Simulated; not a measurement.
# CHB (singlet): wB97M-V, B2PLYP, RKS PBE0 over a scan of the scale of all distances, 6-31G, part 2 of 3

Gaussian basis; 6-31G, all electrons in the functionals, frozen cores in the correlation of double hybrids and RPA. The steps go on from the part before.

### Step 8. wB97M-V, 2.011

The input, in.yaml:

```yaml
crystal:
  periodic: [false, false, false]
  atoms:
    - {symbol: B, position_ang: [0.000000, 0.000000, 0.192400]}
    - {symbol: C, position_ang: [0.000000, 0.000000, -2.752020]}
    - {symbol: H, position_ang: [0.000000, 0.000000, 2.559620]}
basis:
  gaussian: {orbitals: 6-31G}
magnetization: {spin_polarized: true, initial_magnetization: 0}
hamiltonian: {xc: {name: wB97M-V}}
output: {forces: true, orbitals: {seedname: orbitals}}
```

Command:

```bash
$ dft run in.yaml --threads 1 --pin off --events-out ev --progress --plain --max-ram 2393MiB
```

The program printed:

```text
Functional definition: wB97M-V
  name "wB97M-V"
  cite "Mardirossian & Head-Gordon, J. Chem. Phys. 144, 214110 (2016) doi:10.1063/1.4952647"
  cite "Becke, J. Chem. Phys. 107, 8554 (1997) doi:10.1063/1.475007"
  cite "Vydrov & Van Voorhis, J. Chem. Phys. 133, 244103 (2010) doi:10.1063/1.3521275"
  # Of w^i u^j: cxij and so on, Table III.
  parameter omega = 0.3/bohr
  parameter cx = 0.15
  parameter cx01 = 1.007
  parameter cx10 = 0.259
  parameter css00 = 0.443
  parameter css04 = -1.437
  parameter css10 = -4.535
  parameter css20 = -3.390
  parameter css43 = 4.278
  parameter cos00 = 1.000
  parameter cos10 = 1.358
  parameter cos20 = 2.924
  parameter cos21 = -8.812
  parameter cos60 = -1.390
  parameter cos61 = 9.142
  parameter b = 6.0
  parameter c = 0.01
  gx(w, u) = 1 - cx + cx01*u + cx10*w
  gss(w, u) = css00 + css04*u^4 + css10*w + css20*w^2 + css43*w^4*u^3
  gos(w, u) = cos00 + cos10*w + (cos20 + cos21*u)*w^2 + (cos60 + cos61*u)*w^6
  exchange = spin_sum(e_x_unif_sr(omega)*gx(b97_w, b97_u_x)) + cx*exact_x_sr(omega) + exact_x_lr(omega)
  correlation = spin_sum(e_c_pw_mod_same_spin*gss(b97_w, b97_u_same))
      + integral(e_c_pw_mod_opposite_spin*gos(b97_w_opposite, b97_u_opposite)) + vv10(b, c)
285 factors; integrals over basis functions are off by at most 1.8e-4 eV
91 factors; integrals over basis functions are off by at most 1.9e-5 eV
mean field evaluation 1: about -1710.6077 eV, gradient 1.0e1 eV
mean field evaluation 2: about -1711.3838 eV, gradient 9.7e0 eV
mean field evaluation 4: about -1712.5513 eV, gradient 2.7e-1 eV
mean field evaluation 8: about -1712.5546 eV, gradient 5.1e-2 eV
mean field evaluation 16: about -1712.7123 eV, gradient 9.9e-1 eV
mean field evaluation 32: about -1713.5720 eV, gradient 1.4e-3 eV
mean field evaluation 64: about -1712.4274 eV, gradient 2.0e0 eV
mean field evaluation 96: about -1713.4689 eV, gradient 1.8e-1 eV
mean field evaluation 128: about -1713.5716 eV, gradient 9.3e-2 eV
mean field -1713.57203918 eV, -62.9726109389 hartree, gradient 7.1e-8 eV, S^2 1.392317; 14 other end points of the search recorded, 0 dependent functions left out
the calculation of the forces begins
reference -1713.57206564 eV, -62.9726119113 hartree; 6, 6 occupied and 14, 14 virtual orbitals, 285 factors
Total energy: -1713.57206564 eV, -62.9726119113 hartree
Atom 0 at     0.000000     0.000000     0.192400 Å, force    -0.000000    -0.000000     1.141762 eV/Å
Atom 1 at     0.000000     0.000000    -2.752020 Å, force    -0.000000    -0.000000     0.620183 eV/Å
Atom 2 at     0.000000     0.000000     2.559620 Å, force    -0.000000    -0.000000    -1.761944 eV/Å
Dipole moment:     0.000000     0.000000     0.019538 e Å
```

It took 20 s on 1 thread of Arm Neoverse V1, shared host.

From the report: ⟨S²⟩ of the determinant 1.392 (pure singlet: 0.00). The determinant is far from a pure spin state, so its energy mixes those of several spin states (harmless only where they are near-degenerate, as at dissociation).

From 1.000: +7.855 eV.

### Step 9. wB97M-V, 2.411

The input, in.yaml:

```yaml
crystal:
  periodic: [false, false, false]
  atoms:
    - {symbol: B, position_ang: [0.000000, 0.000000, 0.230669]}
    - {symbol: C, position_ang: [0.000000, 0.000000, -3.299413]}
    - {symbol: H, position_ang: [0.000000, 0.000000, 3.068744]}
basis:
  gaussian: {orbitals: 6-31G}
magnetization: {spin_polarized: true, initial_magnetization: 0}
hamiltonian: {xc: {name: wB97M-V}}
output: {forces: true, orbitals: {seedname: orbitals}}
```

Launched as before.

The program printed:

```text
Functional definition: wB97M-V
  name "wB97M-V"
  cite "Mardirossian & Head-Gordon, J. Chem. Phys. 144, 214110 (2016) doi:10.1063/1.4952647"
  cite "Becke, J. Chem. Phys. 107, 8554 (1997) doi:10.1063/1.475007"
  cite "Vydrov & Van Voorhis, J. Chem. Phys. 133, 244103 (2010) doi:10.1063/1.3521275"
  # Of w^i u^j: cxij and so on, Table III.
  parameter omega = 0.3/bohr
  parameter cx = 0.15
  parameter cx01 = 1.007
  parameter cx10 = 0.259
  parameter css00 = 0.443
  parameter css04 = -1.437
  parameter css10 = -4.535
  parameter css20 = -3.390
  parameter css43 = 4.278
  parameter cos00 = 1.000
  parameter cos10 = 1.358
  parameter cos20 = 2.924
  parameter cos21 = -8.812
  parameter cos60 = -1.390
  parameter cos61 = 9.142
  parameter b = 6.0
  parameter c = 0.01
  gx(w, u) = 1 - cx + cx01*u + cx10*w
  gss(w, u) = css00 + css04*u^4 + css10*w + css20*w^2 + css43*w^4*u^3
  gos(w, u) = cos00 + cos10*w + (cos20 + cos21*u)*w^2 + (cos60 + cos61*u)*w^6
  exchange = spin_sum(e_x_unif_sr(omega)*gx(b97_w, b97_u_x)) + cx*exact_x_sr(omega) + exact_x_lr(omega)
  correlation = spin_sum(e_c_pw_mod_same_spin*gss(b97_w, b97_u_same))
      + integral(e_c_pw_mod_opposite_spin*gos(b97_w_opposite, b97_u_opposite)) + vv10(b, c)
285 factors; integrals over basis functions are off by at most 2.5e-4 eV
91 factors; integrals over basis functions are off by at most 2.4e-5 eV
mean field evaluation 1: about -1707.9642 eV, gradient 1.1e1 eV
mean field evaluation 2: about -1704.8024 eV, gradient 1.9e1 eV
mean field evaluation 4: about -1711.1978 eV, gradient 6.2e-1 eV
mean field evaluation 8: about -1711.2008 eV, gradient 4.0e-3 eV
mean field evaluation 16: about -1711.3662 eV, gradient 1.0e0 eV
mean field evaluation 32: about -1712.8164 eV, gradient 7.1e-1 eV
mean field evaluation 64: about -1712.3244 eV, gradient 4.7e0 eV
mean field evaluation 96: about -1713.2606 eV, gradient 9.9e-5 eV
mean field evaluation 128: about -1712.4899 eV, gradient 1.7e0 eV
mean field evaluation 160: about -1712.5469 eV, gradient 2.0e-1 eV
mean field -1713.27049607 eV, -62.9615294340 hartree, gradient 2.7e-6 eV, S^2 2.001059; 14 other end points of the search recorded, 0 dependent functions left out
the calculation of the forces begins
reference -1713.27052490 eV, -62.9615304935 hartree; 6, 6 occupied and 14, 14 virtual orbitals, 285 factors
Total energy: -1713.27052490 eV, -62.9615304935 hartree
Atom 0 at     0.000000     0.000000     0.230669 Å, force    -0.000000     0.000000    -0.052122 eV/Å
Atom 1 at     0.000000     0.000000    -3.299413 Å, force     0.000000     0.000000     0.101841 eV/Å
Atom 2 at     0.000000     0.000000     3.068744 Å, force     0.000000    -0.000000    -0.049719 eV/Å
Dipole moment:    -0.000000    -0.000000    -0.008409 e Å
```

It took 34 s on 1 thread of Arm Neoverse V1, shared host.

From the report: ⟨S²⟩ of the determinant 2.001 (pure singlet: 0.00). The determinant is far from a pure spin state, so its energy mixes those of several spin states (harmless only where they are near-degenerate, as at dissociation).

From 1.000: +8.157 eV.

### Step 10. B2PLYP, 0.892

The input, in.yaml:

```yaml
crystal:
  periodic: [false, false, false]
  atoms:
    - {symbol: B, position_ang: [0.000000, 0.000000, 0.085341]}
    - {symbol: C, position_ang: [0.000000, 0.000000, -1.220687]}
    - {symbol: H, position_ang: [0.000000, 0.000000, 1.135346]}
basis:
  gaussian: {orbitals: 6-31G}
magnetization: {spin_polarized: true, initial_magnetization: 0}
hamiltonian: {xc: {name: B2PLYP}}
correlation: {electrons: outside_noble_gas}
```

The command is unchanged.

The program printed, cut to the lines that bear on the results:

```text
Functional definition: B2PLYP
  name "B2PLYP"
  cite "Grimme, J. Chem. Phys. 124, 034108 (2006) doi:10.1063/1.2148954"
  cite "Becke, Phys. Rev. A 38, 3098 (1988) doi:10.1103/PhysRevA.38.3098"
  cite "Lee, Yang & Parr, Phys. Rev. B 37, 785 (1988) doi:10.1103/PhysRevB.37.785"
[...]
285 factors; integrals over basis functions are off by at most 1.6e-4 eV
[...]
mean field -1718.06608668 eV, -63.1377641384 hartree, gradient 3.6e-7 eV, S^2 0.979394; 9 other end points of the search recorded, 0 dependent functions left out
2 core orbitals not correlated: weight in the atoms' cores, before any rotation towards them, 1.000 or more for the frozen orbitals, at most 0.000 for the correlated occupied ones
reference -1718.06618643 eV, -63.1377678042 hartree; 4, 4 occupied and 14, 14 virtual orbitals, 285 factors
second order -3.37291848 eV of doubles, -0.00000000 eV of singles
Total energy: -1718.97687442 eV, -63.1712349705 hartree
```

Run time: 3.1 s. Hardware: 1 thread of Arm Neoverse V1, shared host.

From the report: ⟨S²⟩ of the determinant 0.979 (pure singlet: 0.00). The determinant is far from a pure spin state, so its energy mixes those of several spin states (harmless only where they are near-degenerate, as at dissociation).

### Step 11. B2PLYP, 1.000

The input, in.yaml:

```yaml
crystal:
  periodic: [false, false, false]
  atoms:
    - {symbol: B, position_ang: [0.000000, 0.000000, 0.095674]}
    - {symbol: C, position_ang: [0.000000, 0.000000, -1.368483]}
    - {symbol: H, position_ang: [0.000000, 0.000000, 1.272810]}
basis:
  gaussian: {orbitals: 6-31G}
magnetization: {spin_polarized: true, initial_magnetization: 0}
hamiltonian: {xc: {name: B2PLYP}}
correlation: {electrons: outside_noble_gas}
```

Same command.

The program printed, cut to the lines that bear on the results:

```text
Functional definition: B2PLYP
  name "B2PLYP"
  cite "Grimme, J. Chem. Phys. 124, 034108 (2006) doi:10.1063/1.2148954"
  cite "Becke, Phys. Rev. A 38, 3098 (1988) doi:10.1103/PhysRevA.38.3098"
  cite "Lee, Yang & Parr, Phys. Rev. B 37, 785 (1988) doi:10.1103/PhysRevB.37.785"
[...]
285 factors; integrals over basis functions are off by at most 2.2e-4 eV
[...]
mean field -1718.85073779 eV, -63.1665995349 hartree, gradient 9.9e-7 eV, S^2 1.000000; 7 other end points of the search recorded, 0 dependent functions left out
2 core orbitals not correlated: weight in the atoms' cores, before any rotation towards them, 1.000 or more for the frozen orbitals, at most 0.000 for the correlated occupied ones
reference -1718.85084702 eV, -63.1666035492 hartree; 4, 4 occupied and 14, 14 virtual orbitals, 285 factors
second order -3.46492522 eV of doubles, -0.00000000 eV of singles
Total energy: -1719.78637683 eV, -63.2009836356 hartree
```

Wall time 1.3 s (1 thread of Arm Neoverse V1, shared host).

From the report: ⟨S²⟩ of the determinant 1.000 (pure singlet: 0.00). The determinant is far from a pure spin state, so its energy mixes those of several spin states (harmless only where they are near-degenerate, as at dissociation).

### Step 12. B2PLYP, 1.117

The input, in.yaml:

```yaml
crystal:
  periodic: [false, false, false]
  atoms:
    - {symbol: B, position_ang: [0.000000, 0.000000, 0.106867]}
    - {symbol: C, position_ang: [0.000000, 0.000000, -1.528596]}
    - {symbol: H, position_ang: [0.000000, 0.000000, 1.421728]}
basis:
  gaussian: {orbitals: 6-31G}
magnetization: {spin_polarized: true, initial_magnetization: 0}
hamiltonian: {xc: {name: B2PLYP}}
correlation: {electrons: outside_noble_gas}
```

The command is unchanged.

The program printed, cut to the lines that bear on the results:

```text
Functional definition: B2PLYP
  name "B2PLYP"
  cite "Grimme, J. Chem. Phys. 124, 034108 (2006) doi:10.1063/1.2148954"
  cite "Becke, Phys. Rev. A 38, 3098 (1988) doi:10.1103/PhysRevA.38.3098"
  cite "Lee, Yang & Parr, Phys. Rev. B 37, 785 (1988) doi:10.1103/PhysRevB.37.785"
[...]
285 factors; integrals over basis functions are off by at most 2.8e-4 eV
[...]
mean field -1718.17976302 eV, -63.1419416671 hartree, gradient 2.2e-6 eV, S^2 1.000000; 14 other end points of the search recorded, 0 dependent functions left out
2 core orbitals not correlated: weight in the atoms' cores, before any rotation towards them, 1.000 or more for the frozen orbitals, at most 0.000 for the correlated occupied ones
reference -1718.17987716 eV, -63.1419458613 hartree; 4, 4 occupied and 14, 14 virtual orbitals, 285 factors
second order -4.03888618 eV of doubles, -0.00000000 eV of singles
Total energy: -1719.27037642 eV, -63.1820209703 hartree
```

Wall time 2 s (1 thread of Arm Neoverse V1, shared host).

From the report: ⟨S²⟩ of the determinant 1.000 (pure singlet: 0.00). The determinant is far from a pure spin state, so its energy mixes those of several spin states (harmless only where they are near-degenerate, as at dissociation).

From 1.000: +0.516 eV.

### Step 13. B2PLYP, 1.325

The input, in.yaml:

```yaml
crystal:
  periodic: [false, false, false]
  atoms:
    - {symbol: B, position_ang: [0.000000, 0.000000, 0.126768]}
    - {symbol: C, position_ang: [0.000000, 0.000000, -1.813240]}
    - {symbol: H, position_ang: [0.000000, 0.000000, 1.686473]}
basis:
  gaussian: {orbitals: 6-31G}
magnetization: {spin_polarized: true, initial_magnetization: 0}
hamiltonian: {xc: {name: B2PLYP}}
correlation: {electrons: outside_noble_gas}
```

The command is unchanged.

The program printed, cut to the lines that bear on the results:

```text
Functional definition: B2PLYP
  name "B2PLYP"
  cite "Grimme, J. Chem. Phys. 124, 034108 (2006) doi:10.1063/1.2148954"
  cite "Becke, Phys. Rev. A 38, 3098 (1988) doi:10.1103/PhysRevA.38.3098"
  cite "Lee, Yang & Parr, Phys. Rev. B 37, 785 (1988) doi:10.1103/PhysRevB.37.785"
[...]
285 factors; integrals over basis functions are off by at most 3.0e-4 eV
[...]
mean field -1715.75748206 eV, -63.0529244836 hartree, gradient 1.9e-8 eV, S^2 1.000000; 11 other end points of the search recorded, 0 dependent functions left out
2 core orbitals not correlated: weight in the atoms' cores, before any rotation towards them, 1.000 or more for the frozen orbitals, at most 0.000 for the correlated occupied ones
reference -1715.75760139 eV, -63.0529288689 hartree; 4, 4 occupied and 14, 14 virtual orbitals, 285 factors
second order -4.81320135 eV of doubles, -0.00000000 eV of singles
Total energy: -1717.05716576 eV, -63.1006869784 hartree
```

Run time: 2.7 s. Hardware: 1 thread of Arm Neoverse V1, shared host.

From the report: ⟨S²⟩ of the determinant 1.000 (pure singlet: 0.00). The determinant is far from a pure spin state, so its energy mixes those of several spin states (harmless only where they are near-degenerate, as at dissociation).

From 1.000: +2.729 eV.

### Step 14. B2PLYP, 1.479

The input, in.yaml:

```yaml
crystal:
  periodic: [false, false, false]
  atoms:
    - {symbol: B, position_ang: [0.000000, 0.000000, 0.141501]}
    - {symbol: C, position_ang: [0.000000, 0.000000, -2.023987]}
    - {symbol: H, position_ang: [0.000000, 0.000000, 1.882485]}
basis:
  gaussian: {orbitals: 6-31G}
magnetization: {spin_polarized: true, initial_magnetization: 0}
hamiltonian: {xc: {name: B2PLYP}}
correlation: {electrons: outside_noble_gas}
```

Launched as before.

The program printed, cut to the lines that bear on the results:

```text
Functional definition: B2PLYP
  name "B2PLYP"
  cite "Grimme, J. Chem. Phys. 124, 034108 (2006) doi:10.1063/1.2148954"
  cite "Becke, Phys. Rev. A 38, 3098 (1988) doi:10.1103/PhysRevA.38.3098"
  cite "Lee, Yang & Parr, Phys. Rev. B 37, 785 (1988) doi:10.1103/PhysRevB.37.785"
[...]
285 factors; integrals over basis functions are off by at most 3.0e-4 eV
[...]
mean field -1714.17746005 eV, -62.9948597455 hartree, gradient 1.2e-6 eV, S^2 1.000000; 11 other end points of the search recorded, 0 dependent functions left out
2 core orbitals not correlated: weight in the atoms' cores, before any rotation towards them, 1.000 or more for the frozen orbitals, at most 0.000 for the correlated occupied ones
reference -1714.17757872 eV, -62.9948641068 hartree; 4, 4 occupied and 14, 14 virtual orbitals, 285 factors
second order -4.20127233 eV of doubles, -0.00000000 eV of singles
Total energy: -1715.31192225 eV, -63.0365504626 hartree
```

Wall time 1.6 s (1 thread of Arm Neoverse V1, shared host).

From the report: ⟨S²⟩ of the determinant 1.000 (pure singlet: 0.00). The determinant is far from a pure spin state, so its energy mixes those of several spin states (harmless only where they are near-degenerate, as at dissociation).

From 1.000: +4.474 eV.

### Step 15. B2PLYP, 1.782

The input, in.yaml:

```yaml
crystal:
  periodic: [false, false, false]
  atoms:
    - {symbol: B, position_ang: [0.000000, 0.000000, 0.170490]}
    - {symbol: C, position_ang: [0.000000, 0.000000, -2.438637]}
    - {symbol: H, position_ang: [0.000000, 0.000000, 2.268147]}
basis:
  gaussian: {orbitals: 6-31G}
magnetization: {spin_polarized: true, initial_magnetization: 0}
hamiltonian: {xc: {name: B2PLYP}}
correlation: {electrons: outside_noble_gas}
```

Launched as before.

The program printed, cut to the lines that bear on the results:

```text
Functional definition: B2PLYP
  name "B2PLYP"
  cite "Grimme, J. Chem. Phys. 124, 034108 (2006) doi:10.1063/1.2148954"
  cite "Becke, Phys. Rev. A 38, 3098 (1988) doi:10.1103/PhysRevA.38.3098"
  cite "Lee, Yang & Parr, Phys. Rev. B 37, 785 (1988) doi:10.1103/PhysRevB.37.785"
[...]
285 factors; integrals over basis functions are off by at most 1.8e-4 eV
[...]
mean field -1712.35150404 eV, -62.9277570999 hartree, gradient 1.8e-6 eV, S^2 1.331718; 16 other end points of the search recorded, 0 dependent functions left out
2 core orbitals not correlated: weight in the atoms' cores, before any rotation towards them, 1.000 or more for the frozen orbitals, at most 0.000 for the correlated occupied ones
reference -1712.35163131 eV, -62.9277617770 hartree; 4, 4 occupied and 14, 14 virtual orbitals, 285 factors
second order -2.74287911 eV of doubles, -0.00000000 eV of singles
Total energy: -1713.09220867 eV, -62.9549774930 hartree
```

It took 2.6 s on 1 thread of Arm Neoverse V1, shared host.

From the report: ⟨S²⟩ of the determinant 1.332 (pure singlet: 0.00). The determinant is far from a pure spin state, so its energy mixes those of several spin states (harmless only where they are near-degenerate, as at dissociation).

From 1.000: +6.694 eV.

### Step 16. B2PLYP, 2.011

The input, in.yaml:

```yaml
crystal:
  periodic: [false, false, false]
  atoms:
    - {symbol: B, position_ang: [0.000000, 0.000000, 0.192400]}
    - {symbol: C, position_ang: [0.000000, 0.000000, -2.752020]}
    - {symbol: H, position_ang: [0.000000, 0.000000, 2.559620]}
basis:
  gaussian: {orbitals: 6-31G}
magnetization: {spin_polarized: true, initial_magnetization: 0}
hamiltonian: {xc: {name: B2PLYP}}
correlation: {electrons: outside_noble_gas}
```

Launched as before.

The program printed, cut to the lines that bear on the results:

```text
Functional definition: B2PLYP
  name "B2PLYP"
  cite "Grimme, J. Chem. Phys. 124, 034108 (2006) doi:10.1063/1.2148954"
  cite "Becke, Phys. Rev. A 38, 3098 (1988) doi:10.1103/PhysRevA.38.3098"
  cite "Lee, Yang & Parr, Phys. Rev. B 37, 785 (1988) doi:10.1103/PhysRevB.37.785"
[...]
285 factors; integrals over basis functions are off by at most 1.8e-4 eV
[...]
mean field -1711.70861895 eV, -62.9041315086 hartree, gradient 1.5e-6 eV, S^2 1.622741; 19 other end points of the search recorded, 0 dependent functions left out
2 core orbitals not correlated: weight in the atoms' cores, before any rotation towards them, 1.000 or more for the frozen orbitals, at most 0.000 for the correlated occupied ones
reference -1711.70875127 eV, -62.9041363711 hartree; 4, 4 occupied and 14, 14 virtual orbitals, 285 factors
second order -2.20654120 eV of doubles, -0.00000000 eV of singles
Total energy: -1712.30451739 eV, -62.9260303723 hartree
```

Run time: 4.7 s. Hardware: 1 thread of Arm Neoverse V1, shared host.

From the report: ⟨S²⟩ of the determinant 1.623 (pure singlet: 0.00). The determinant is far from a pure spin state, so its energy mixes those of several spin states (harmless only where they are near-degenerate, as at dissociation).

From 1.000: +7.482 eV.

### Step 17. B2PLYP, 2.411

The input, in.yaml:

```yaml
crystal:
  periodic: [false, false, false]
  atoms:
    - {symbol: B, position_ang: [0.000000, 0.000000, 0.230669]}
    - {symbol: C, position_ang: [0.000000, 0.000000, -3.299413]}
    - {symbol: H, position_ang: [0.000000, 0.000000, 3.068744]}
basis:
  gaussian: {orbitals: 6-31G}
magnetization: {spin_polarized: true, initial_magnetization: 0}
hamiltonian: {xc: {name: B2PLYP}}
correlation: {electrons: outside_noble_gas}
```

Launched as before.

The program printed, cut to the lines that bear on the results:

```text
Functional definition: B2PLYP
  name "B2PLYP"
  cite "Grimme, J. Chem. Phys. 124, 034108 (2006) doi:10.1063/1.2148954"
  cite "Becke, Phys. Rev. A 38, 3098 (1988) doi:10.1103/PhysRevA.38.3098"
  cite "Lee, Yang & Parr, Phys. Rev. B 37, 785 (1988) doi:10.1103/PhysRevB.37.785"
[...]
285 factors; integrals over basis functions are off by at most 2.5e-4 eV
[...]
mean field -1711.54462664 eV, -62.8981049025 hartree, gradient 6.7e-8 eV, S^2 2.005900; 22 other end points of the search recorded, 0 dependent functions left out
2 core orbitals not correlated: weight in the atoms' cores, before any rotation towards them, 1.000 or more for the frozen orbitals, at most 0.000 for the correlated occupied ones
reference -1711.54477212 eV, -62.8981102487 hartree; 4, 4 occupied and 14, 14 virtual orbitals, 285 factors
second order -1.69326175 eV of doubles, -0.00000000 eV of singles
Total energy: -1712.00195279 eV, -62.9149113286 hartree
```

Run time: 8 s. Hardware: 1 thread of Arm Neoverse V1, shared host.

From the report: ⟨S²⟩ of the determinant 2.006 (pure singlet: 0.00). The determinant is far from a pure spin state, so its energy mixes those of several spin states (harmless only where they are near-degenerate, as at dissociation).

From 1.000: +7.784 eV.

### Step 18. RKS PBE0, 0.892

The input, in.yaml:

```yaml
crystal:
  periodic: [false, false, false]
  atoms:
    - {symbol: B, position_ang: [0.000000, 0.000000, 0.085341]}
    - {symbol: C, position_ang: [0.000000, 0.000000, -1.220687]}
    - {symbol: H, position_ang: [0.000000, 0.000000, 1.135346]}
basis:
  gaussian: {orbitals: 6-31G}
hamiltonian: {xc: {name: PBE0}}
```

Same command.

The program printed, cut to the lines that bear on the results:

```text
Functional definition: PBE0
  name "PBE0"
  cite "Adamo & Barone, J. Chem. Phys. 110, 6158 (1999) doi:10.1063/1.478522"
  cite "Perdew, Burke & Ernzerhof, Phys. Rev. Lett. 77, 3865 (1996) doi:10.1103/PhysRevLett.77.3865"
  parent pbe
[...]
285 factors; integrals over basis functions are off by at most 1.6e-4 eV
[...]
mean field -1717.99138373 eV, -63.1350188556 hartree, gradient 4.0e-6 eV, S^2 0.000000; 1 other end points of the search recorded, 0 dependent functions left out
reference -1717.99139817 eV, -63.1350193863 hartree; 6, 6 occupied and 14, 14 virtual orbitals, 285 factors
Total energy: -1717.99139817 eV, -63.1350193863 hartree
```

Wall time 0.3 s (1 thread of Arm Neoverse V1, shared host).

(Part 2 of 3 ends here.)
